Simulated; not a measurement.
# CHAl (triplet): correlated methods under varied settings

Aim: run CHAl (triplet) at one geometry under a spread of methods and options, and see what each costs and gives.

Method: the settings change from run to run; program: unnamed code, Gaussian basis.

26 further runs of the same task are left out: 9 for a known fault of the program, 7 that didn't finish, 10 set aside as unsound or not needed.

## Step 1: The geometry

The geometry is a PBE0/def2-TZVP stationary point (not a proven minimum) of the parent state, kept for this charge and spin.

3 atoms, charge 0, spin multiplicity 3.

Atoms are counted from 1 here; the program's logs count them from 0.

Bond lengths: Al1–C2 1.924 Å, Al1–H3 1.591 Å. Angles: C2–Al1–H3 180.0°.

## Step 2: CISD/cc-pVDZ

in.yaml reads:

```yaml
crystal:
  periodic: [false, false, false]
  atoms:
    - {symbol: Al, position_ang: [0.000000, 0.000000, 0.110806]}
    - {symbol: C, position_ang: [0.000000, 0.000000, -1.812723]}
    - {symbol: H, position_ang: [0.000000, 0.000000, 1.701917]}
basis:
  gaussian: {orbitals: cc-pVDZ}
magnetization: {spin_polarized: false, initial_magnetization: 2}
correlation: {active_space: {ras: {orbitals: [3, 2, 26], electrons: 8, max_holes: 2, max_particles: 2}, fixed_orbitals: true}}
scf: {lower_state_search: light}
```

Launch:

```bash
$ dft run in.yaml --threads 1 --pin off --events-out ev --progress --plain --max-ram 2393MiB
```

The log of the run:

```text
Functional definition: HF
  name "HF"
  cite "Fock, Z. Phys. 61, 126 (1930) doi:10.1007/BF01340294"
  parent pbe
  exchange = exact_x
  correlation = 0
357 factors; integrals over basis functions are off by at most 1.0e-3 eV
mean field evaluation 1: about -7623.0903 eV, gradient 1.2e1 eV
mean field evaluation 2: about -7623.0917 eV, gradient 1.2e1 eV
mean field evaluation 4: about -7623.7487 eV, gradient 3.4e0 eV
mean field evaluation 8: about -7623.7987 eV, gradient 1.3e-4 eV
mean field evaluation 16: about -7623.6712 eV, gradient 2.2e0 eV
mean field evaluation 32: about -7622.7938 eV, gradient 2.6e-1 eV
mean field -7623.79868179 eV, -280.1694339594 hartree, gradient 2.4e-6 eV, S^2 2.000000; 5 other end points of the search recorded, 0 dependent functions left out
reference -7623.79868179 eV, -280.1694339594 hartree; 11, 9 occupied and 26, 28 virtual orbitals, 357 factors
state -7628.36787652 eV, -280.3373487686 hartree
Total energy: -7628.36787652 eV, -280.3373487686 hartree
```

Wall time 1 s (1 thread of Arm Neoverse V2, shared host).

From the report: 14,768 determinants.

## Step 3: NEVPT2(4,3)/cc-pVDZ

Edit in.yaml of step 2 so:

```diff
@@ -9,3 +9,4 @@
 magnetization: {spin_polarized: false, initial_magnetization: 2}
-correlation: {active_space: {ras: {orbitals: [3, 2, 26], electrons: 8, max_holes: 2, max_particles: 2}, fixed_orbitals: true}}
+correlation: {method: sc_nevpt2, electrons: outside_noble_gas, active_space: {window: {electrons: 4, orbitals: 3}}}
+accuracy: high
 scf: {lower_state_search: light}
```

The command is unchanged.

The log of the run, shortened:

```text
Functional definition: HF
  name "HF"
  cite "Fock, Z. Phys. 61, 126 (1930) doi:10.1007/BF01340294"
  parent pbe
[...]
723 factors; integrals over basis functions are off by at most 3.2e-9 eV
[...]
mean field -7623.79872905 eV, -280.1694356961 hartree, gradient 1.1e-8 eV, S^2 2.000000; 5 other end points of the search recorded, 0 dependent functions left out
reference -7623.79872905 eV, -280.1694356961 hartree; 11, 9 occupied and 26, 28 virtual orbitals, 723 factors
state -7623.79872905 eV, -280.1694356961 hartree
state -7623.79872905 eV, -280.1694356961 hartree; corrected -7627.56782581 eV, -280.3079474474 hartree
WARN: 1 active orbitals are nearly empty or full. The corrections depend on them more than the energy does, and are more stable in an active space without them
Total energy: -7627.56782581 eV, -280.3079474474 hartree
```

It took 1.4 s on 1 thread of Arm Neoverse V2, shared host.

From the report: 2 determinants; active occupations 2.00, 1.00, 1.00. 

## Step 4: CASCI(4,4)/cc-pVDZ

Edit in.yaml of step 3 so:

```diff
@@ -9,4 +9,2 @@
 magnetization: {spin_polarized: false, initial_magnetization: 2}
-correlation: {method: sc_nevpt2, electrons: outside_noble_gas, active_space: {window: {electrons: 4, orbitals: 3}}}
-accuracy: high
-scf: {lower_state_search: light}
+correlation: {active_space: {window: {electrons: 4, orbitals: 4}, fixed_orbitals: true}}
```

Same command.

The log of the run:

```text
Functional definition: HF
  name "HF"
  cite "Fock, Z. Phys. 61, 126 (1930) doi:10.1007/BF01340294"
  parent pbe
  exchange = exact_x
  correlation = 0
357 factors; integrals over basis functions are off by at most 1.0e-3 eV
mean field evaluation 1: about -7623.0903 eV, gradient 1.2e1 eV
mean field evaluation 2: about -7623.0917 eV, gradient 1.2e1 eV
mean field evaluation 4: about -7623.7487 eV, gradient 3.4e0 eV
mean field evaluation 8: about -7623.7987 eV, gradient 1.3e-4 eV
mean field evaluation 16: about -7623.6712 eV, gradient 2.2e0 eV
mean field evaluation 32: about -7622.7938 eV, gradient 2.6e-1 eV
mean field -7623.79868179 eV, -280.1694339594 hartree, gradient 2.4e-6 eV, S^2 2.000000; 5 other end points of the search recorded, 0 dependent functions left out
reference -7623.79868179 eV, -280.1694339594 hartree; 11, 9 occupied and 26, 28 virtual orbitals, 357 factors
state -7623.80839078 eV, -280.1697907584 hartree
WARN: the results are in doubt because the space or a class takes a part of the degenerate orbitals at 2.0040 eV
Total energy: -7623.80839078 eV, -280.1697907584 hartree
In doubt: the space or a class takes a part of the degenerate orbitals at 2.0040 eV
```

Run time: 0.3 s. Hardware: 1 thread of Arm Neoverse V2, shared host.

From the report: 8 determinants; active occupations 2.00, 1.00, 1.00, 0.00. Mind the lines of doubt at the end of the log.

## Step 5: CCSDT/6-31G

in.yaml reads:

```yaml
crystal:
  periodic: [false, false, false]
  atoms:
    - {symbol: Al, position_ang: [0.000000, 0.000000, 0.110806]}
    - {symbol: C, position_ang: [0.000000, 0.000000, -1.812723]}
    - {symbol: H, position_ang: [0.000000, 0.000000, 1.701917]}
basis:
  gaussian: {orbitals: 6-31G}
magnetization: {spin_polarized: true, initial_magnetization: 2}
hamiltonian: {xc: {name: PBE0}}
correlation: {method: ccsdt, electrons: outside_noble_gas, diis_vectors: 2}
```

Same command.

The log of the run, shortened:

```text
Functional definition: PBE0
  name "PBE0"
  cite "Adamo & Barone, J. Chem. Phys. 110, 6158 (1999) doi:10.1063/1.478522"
  cite "Perdew, Burke & Ernzerhof, Phys. Rev. Lett. 77, 3865 (1996) doi:10.1103/PhysRevLett.77.3865"
  parent pbe
[...]
501 factors; integrals over basis functions are off by at most 1.2e-7 eV
[...]
mean field -7638.32336701 eV, -280.7032062962 hartree, gradient 5.7e-6 eV, S^2 2.003054; 4 other end points of the search recorded, 0 dependent functions left out
6 core orbitals not correlated: weight in the atoms' cores, before any rotation towards them, 1.000 or more for the frozen orbitals, at most 0.000 for the correlated occupied ones
reference -7622.11831434 eV, -280.1076815947 hartree; 5, 3 occupied and 13, 15 virtual orbitals, 501 factors
second order -2.89055675 eV of doubles, -0.18341569 eV of singles
cycle   1  -3.12210787 eV  change   -5.9e-2 eV  update   1.1e-1
[...]
cycle  36  -3.60941970 eV  change    1.9e-7 eV  update   7.4e-7
Total energy: -7625.72773404 eV, -280.2403253220 hartree
```

Wall time 2.6 s (1 thread of Arm Neoverse V2, shared host).

From the report: ⟨S²⟩ of the determinant 2.003 (pure triplet: 2.00); correlation -3.6094 eV; T1 0.014; largest double amplitude 0.09. The orbitals are Kohn-Sham ones, so correlation energy and T1 don't compare with those on Hartree-Fock orbitals.

## Step 6: NEVPT2(2,5)/6-31G*

in.yaml reads:

```yaml
crystal:
  periodic: [false, false, false]
  atoms:
    - {symbol: Al, position_ang: [0.000000, 0.000000, 0.110806]}
    - {symbol: C, position_ang: [0.000000, 0.000000, -1.812723]}
    - {symbol: H, position_ang: [0.000000, 0.000000, 1.701917]}
basis:
  gaussian: {orbitals: "6-31G*"}
magnetization: {spin_polarized: false, initial_magnetization: 2}
hamiltonian: {pseudopotentials: {relativity: none}}
correlation: {method: sc_nevpt2, electrons: valence, active_space: {window: {electrons: 2, orbitals: 5}, states: [{multiplicity: 3, weights: [1, 1, 0.5, 0.5]}]}}
scf: {lower_state_search: off}
```

Same command.

The log of the run, shortened:

```text
Functional definition: HF
  name "HF"
  cite "Fock, Z. Phys. 61, 126 (1930) doi:10.1007/BF01340294"
  parent pbe
[...]
599 factors; integrals over basis functions are off by at most 1.2e-7 eV
[...]
mean field -7623.10932367 eV, -280.1441005156 hartree, gradient 5.0e-6 eV, S^2 2.000000; 0 other end points of the search recorded, 0 dependent functions left out
reference -7623.10932367 eV, -280.1441005156 hartree; 11, 9 occupied and 25, 27 virtual orbitals, 599 factors
state -7623.17311627 eV, -280.1464448507 hartree
state -7620.44239168 eV, -280.0460925729 hartree
state -7620.41947199 eV, -280.0452502900 hartree
state -7620.27080249 eV, -280.0397867863 hartree
state -7623.17311627 eV, -280.1464448507 hartree; corrected -7626.77475812 eV, -280.2788027472 hartree
state -7620.44239168 eV, -280.0460925729 hartree; corrected -7623.60478049 eV, -280.1623082180 hartree
state -7620.41947199 eV, -280.0452502900 hartree; corrected -7623.57005812 eV, -280.1610321944 hartree
state -7620.27080249 eV, -280.0397867863 hartree; corrected -7623.45021484 eV, -280.1566280351 hartree
Total energy: -7624.62989169 eV, -280.1999803600 hartree
Checks for a lower state left out: stability, starts, cluster_reference, orbital_swaps, neighbouring_geometries, increment
```

Wall time 0.84 s (1 thread of Arm Neoverse V2, shared host).

From the report: 25 determinants; active occupations (of the averaged states) 0.70, 0.60, 0.42, 0.26, 0.01.

## Step 7: CASCI(4,7)/cc-pVDZ

in.yaml reads:

```yaml
crystal:
  periodic: [false, false, false]
  atoms:
    - {symbol: Al, position_ang: [0.000000, 0.000000, 0.110806]}
    - {symbol: C, position_ang: [0.000000, 0.000000, -1.812723]}
    - {symbol: H, position_ang: [0.000000, 0.000000, 1.701917]}
basis:
  gaussian: {orbitals: cc-pVDZ}
magnetization: {spin_polarized: false, initial_magnetization: 2}
correlation: {active_space: {window: {electrons: 4, orbitals: 7}, fixed_orbitals: true}}
scf: {lower_state_search: light}
output: {forces: true}
```

Launched as before.

The log of the run, shortened:

```text
Functional definition: HF
  name "HF"
  cite "Fock, Z. Phys. 61, 126 (1930) doi:10.1007/BF01340294"
  parent pbe
[...]
357 factors; integrals over basis functions are off by at most 1.0e-3 eV
[...]
mean field -7623.79868179 eV, -280.1694339594 hartree, gradient 2.4e-6 eV, S^2 2.000000; 5 other end points of the search recorded, 0 dependent functions left out
reference -7623.79868179 eV, -280.1694339594 hartree; 11, 9 occupied and 26, 28 virtual orbitals, 357 factors
state -7624.23854050 eV, -280.1855984689 hartree
[...]
Total energy: -7624.23854050 eV, -280.1855984689 hartree
Atom 0 at     0.000000     0.000000     0.110806 Å, force    -0.000000    -0.000000     0.428976 eV/Å
Atom 1 at     0.000000     0.000000    -1.812723 Å, force     0.000000    -0.000000    -0.716652 eV/Å
Atom 2 at     0.000000     0.000000     1.701917 Å, force    -0.000000     0.000000     0.287676 eV/Å
Dipole moment:     0.000000     0.000000     0.693032 e Å
```

It took 0.42 s on 1 thread of Arm Neoverse V2, shared host.

From the report: 112 determinants; active occupations 1.95, 0.99, 0.99, 0.04, 0.02, 0.02, 0.00.

## Step 8: CASCI(2,7)/6-31G

Edit in.yaml of step 7 so:

```diff
@@ -7,5 +7,6 @@
 basis:
-  gaussian: {orbitals: cc-pVDZ}
+  gaussian: {orbitals: 6-31G}
 magnetization: {spin_polarized: false, initial_magnetization: 2}
-correlation: {active_space: {window: {electrons: 4, orbitals: 7}, fixed_orbitals: true}}
+correlation: {active_space: {window: {electrons: 2, orbitals: 7}, fixed_orbitals: true, states: [{multiplicity: 3, weights: [0.5, 0.5, 1, 0.5]}], root: 1}}
+accuracy: high
 scf: {lower_state_search: light}
```

Same command.

The log of the run, shortened:

```text
Functional definition: HF
  name "HF"
  cite "Fock, Z. Phys. 61, 126 (1930) doi:10.1007/BF01340294"
  parent pbe
[...]
524 factors; integrals over basis functions are off by at most 3.0e-9 eV
[...]
mean field -7622.36883108 eV, -280.1168879152 hartree, gradient 5.3e-8 eV, S^2 2.000000; 7 other end points of the search recorded, 0 dependent functions left out
reference -7622.36883108 eV, -280.1168879152 hartree; 11, 9 occupied and 13, 15 virtual orbitals, 524 factors
state -7622.46764920 eV, -280.1205194141 hartree
state -7618.61686384 eV, -279.9790056621 hartree
state -7618.61686384 eV, -279.9790056621 hartree
state -7618.35319273 eV, -279.9693159277 hartree
[...]
Total energy: -7618.61686384 eV, -279.9790056621 hartree
Atom 0 at     0.000000     0.000000     0.110806 Å, force    -0.000000    -0.000000     2.435841 eV/Å
Atom 1 at     0.000000     0.000000    -1.812723 Å, force     0.000000    -0.000000    -3.234845 eV/Å
Atom 2 at     0.000000     0.000000     1.701917 Å, force     0.000000    -0.000000     0.799005 eV/Å
Dipole moment:    -0.000000    -0.000000     0.166897 e Å
```

It took 0.54 s on 1 thread of Arm Neoverse V2, shared host.


## Step 9: BCCD/cc-pVDZ

in.yaml reads:

```yaml
crystal:
  periodic: [false, false, false]
  atoms:
    - {symbol: Al, position_ang: [0.000000, 0.000000, 0.110806]}
    - {symbol: C, position_ang: [0.000000, 0.000000, -1.812723]}
    - {symbol: H, position_ang: [0.000000, 0.000000, 1.701917]}
basis:
  gaussian: {orbitals: cc-pVDZ}
magnetization: {spin_polarized: true, initial_magnetization: 2}
hamiltonian: {xc: {name: PBE}}
correlation: {method: bccd, electrons: all}
```

Launched as before.

The log of the run, shortened:

```text
Functional definition: PBE
  name "PBE"
  cite "Perdew, Burke & Ernzerhof, Phys. Rev. Lett. 77, 3865 (1996) doi:10.1103/PhysRevLett.77.3865"
  parent pbe
[...]
357 factors; integrals over basis functions are off by at most 1.0e-3 eV
[...]
mean field -7638.86944803 eV, -280.7232744035 hartree, gradient 5.6e-6 eV, S^2 2.004322; 5 other end points of the search recorded, 0 dependent functions left out
reference -7623.32256540 eV, -280.1519370048 hartree; 11, 9 occupied and 26, 28 virtual orbitals, 357 factors
second order -4.66876480 eV of doubles, -0.41915769 eV of singles
cycle   1  -5.19430194 eV  change   -1.2e-1 eV  update   1.0e-1
[...]
cycle  13  -5.47281655 eV  change   -1.0e-5 eV  update   2.1e-5
Total energy: -7628.79538195 eV, -280.3530593033 hartree
```

Run time: 2.6 s. Hardware: 1 thread of Arm Neoverse V2, shared host.

From the report: ⟨S²⟩ of the determinant 2.004 (pure triplet: 2.00); correlation -5.4728 eV; largest double amplitude 0.08.

## Step 10: CCSD on ROHF/cc-pVDZ

Edit in.yaml of step 9 so:

```diff
@@ -8,4 +8,5 @@
   gaussian: {orbitals: cc-pVDZ}
-magnetization: {spin_polarized: true, initial_magnetization: 2}
-hamiltonian: {xc: {name: PBE}}
-correlation: {method: bccd, electrons: all}
+magnetization: {spin_polarized: false, initial_magnetization: 2}
+correlation: {method: ccsd, electrons: outside_noble_gas}
+accuracy: high
+output: {forces: true}
```

Launched as before.

The log of the run, shortened:

```text
Functional definition: HF
  name "HF"
  cite "Fock, Z. Phys. 61, 126 (1930) doi:10.1007/BF01340294"
  parent pbe
[...]
723 factors; integrals over basis functions are off by at most 3.2e-9 eV
[...]
mean field -7623.79872905 eV, -280.1694356961 hartree, gradient 1.1e-8 eV, S^2 2.000000; 7 other end points of the search recorded, 0 dependent functions left out
[...]
determinant -7623.79872905 eV, -280.1694356961 hartree, with singles and doubles -7628.64527825 eV, -280.3475430942 hartree
determinant -7622.79421991 eV, -280.1325206663 hartree, with singles and doubles -7627.85610841 eV, -280.3185416375 hartree
determinant -7620.95005035 eV, -280.0647486850 hartree, with singles and doubles -7625.41356161 eV, -280.2287796983 hartree
determinant -7620.76478632 eV, -280.0579403574 hartree, with singles and doubles -7625.36676473 eV, -280.2270599446 hartree
6 core orbitals not correlated: weight in the atoms' cores, before any rotation towards them, 1.000 or more for the frozen orbitals, at most 0.000 for the correlated occupied ones
reference -7623.79872905 eV, -280.1694356961 hartree; 5, 3 occupied and 26, 28 virtual orbitals, 723 factors
second order -3.98717809 eV of doubles, -0.05421227 eV of singles
cycle   1  -4.84696161 eV  change   -4.1e-4 eV  update   1.2e-3
[...]
cycle  23  -4.84748995 eV  change   1.8e-10 eV  update  8.8e-10
[...]
Total energy: -7628.64621900 eV, -280.3475776659 hartree
Atom 0 at     0.000000     0.000000     0.110806 Å, force     0.000000     0.000000     0.264711 eV/Å
Atom 1 at     0.000000     0.000000    -1.812723 Å, force    -0.000000    -0.000000    -0.448786 eV/Å
Atom 2 at     0.000000     0.000000     1.701917 Å, force    -0.000000    -0.000000     0.184075 eV/Å
Dipole moment:    -0.000000    -0.000000     0.693615 e Å
```

Run time: 3.8 s. Hardware: 1 thread of Arm Neoverse V2, shared host.

From the report: correlation -4.8475 eV; T1 0.035; largest double amplitude 0.08.

## Step 11: The runs in one table

Where basis and cores are those of an earlier UCCSDT(Q)/cc-pVDZ run (-7628.9497 eV), and the state is the same kind, the miss against it is given. † marks a result that the program doubts.

```
                                          level         correlated  functions  energy (eV)  from UCCSDT(Q) (meV)    time
                                   CISD/cc-pVDZ  outside noble gas         37   -7628.3679                 581.8     1 s
                          NEVPT2(4,3)/cc-pVDZ †  outside noble gas         37   -7627.5678                1381.9   1.4 s
                           CASCI(4,4)/cc-pVDZ †                            37   -7623.8084                5141.3   0.3 s
                 CCSDT/6-31G (on PBE0 orbitals)  outside noble gas         24   -7625.7277                         2.6 s
    NEVPT2(2,5)/6-31G* (mean of several states)            valence         36   -7624.6299                        0.84 s
                             CASCI(4,7)/cc-pVDZ                            37   -7624.2385                4711.1  0.42 s
CASCI(2,7)/6-31G (excited root 1 of an average)                            24   -7618.6169                        0.54 s
                 BCCD/cc-pVDZ (on PBE orbitals)                all         37   -7628.7954                         2.6 s
                           CCSD on ROHF/cc-pVDZ  outside noble gas         37   -7628.6462                 303.5   3.8 s
```

## Step 12: Results

| quantity | value |
| --- | --- |
| runs | 9 |
| quickest | CASCI(4,4)/cc-pVDZ †, 0.3 s |
| slowest | CCSD on ROHF/cc-pVDZ, 3.8 s |

Total energies in different bases, with other cores or another treatment of relativity can't be set against each other. CCSD on ROHF/cc-pVDZ took 13 times as long as CASCI(4,4)/cc-pVDZ †; the jobs differ in more than the method. Among the correlated runs with a miss given, it spans +303 to +1382 meV. Hartree-Fock, CASSCF and CASCI lack dynamic correlation by design.
